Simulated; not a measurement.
Chalcopyrite CuInS2, treated with r²SCAN+rVV10 (plane waves, PAW).

Numerical settings: plane-wave cutoff 560 eV, 10×10×10 k mesh, Fermi–Dirac smearing 0.01 eV, no spin polarisation, scalar-relativistic PAW data made under PBE.

Shape and atoms are relaxed at each volume.

The direct gap at Γ against volume; x = 100 ln(V/20.940 Å³). One gap is withheld.

```
V (Å³/atom)      x  gap (eV)
-----------  -----  --------
20.103       -4.08     0.494
20.522       -2.02     0.427
20.940        0.00     0.362
21.359        1.98     0.301
21.778        3.92         ?
```

**Question.** Fit a straight line to the rows shown, give the volume deformation potential and predict the withheld gap.

**Answer.** Means of the 4 rows: x̄ = -1.030, ȳ = 0.3960 eV. Σ(x − x̄)(y − ȳ) = -0.6506 and Σ(x − x̄)² = 20.404, so the slope is -0.0319 eV per unit of x, and dE_g/d ln V = -3.2 eV. At x = 3.92: 0.3960 + (-0.0319) × (3.92 − (-1.030)) = 0.238 eV. The run gives 0.243 eV, 0.005 eV above the line, as the curve bends the same way over all rows.

Measured, for comparison: band gap 1.55 eV (temperature not stated, not corrected to a static lattice, direct or pseudo-direct at Γ; as tabulated in Ghosh et al. (2024), arXiv:2401.16805).

Spin–orbit coupling is not included.

Note: the bulk modulus comes from volumes at which shape and atoms were relaxed.

The program is a quantum-chemistry and plane-wave code.
